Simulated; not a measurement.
## Chalcopyrite CdSnP₂

All values below come from r²SCAN (PAW).

Run with plane-wave cutoff 560 eV, 8×8×8 k mesh, Fermi–Dirac smearing 0.01 eV, scalar-relativistic PAW data made under PBE.

Cell (relaxed at this level):

```xyz
8
Lattice="-2.9665 2.9665 5.7997 2.9665 -2.9665 5.7997 2.9665 2.9665 -5.7997" Properties=species:S:1:pos:R:3 pbc="T T T"
Cd     0.0000     0.0000     0.0000
Cd     0.0000     2.9665     2.8999
Sn     0.0000     0.0000     5.7997
Sn     2.9665     0.0000     2.8999
P      1.4379     1.4832     7.2497
P      1.4832    -1.4379     4.3498
P      1.5285     1.4832     1.4499
P      1.4832     4.4044    -1.4499
```

```
Item                                          Result
------------------------------------------  --------
bulk modulus                                64.9 GPa
band gap                                     0.78 eV
pressure derivative B′ of the bulk modulus       4.6
```

Measured, for comparison: band gap 1.17 eV (temperature not stated, no zero-point or thermal correction, direct or pseudo-direct at Γ; as tabulated in Ghosh et al. (2024), arXiv:2401.16805).

Note: the relaxation could not lower the start's symmetry, so the cell can be a saddle point above a distorted one; the bulk modulus comes from volumes at which shape and atoms were relaxed.

Spin–orbit coupling is not included.

Computing time: roughly 30 core-minutes.
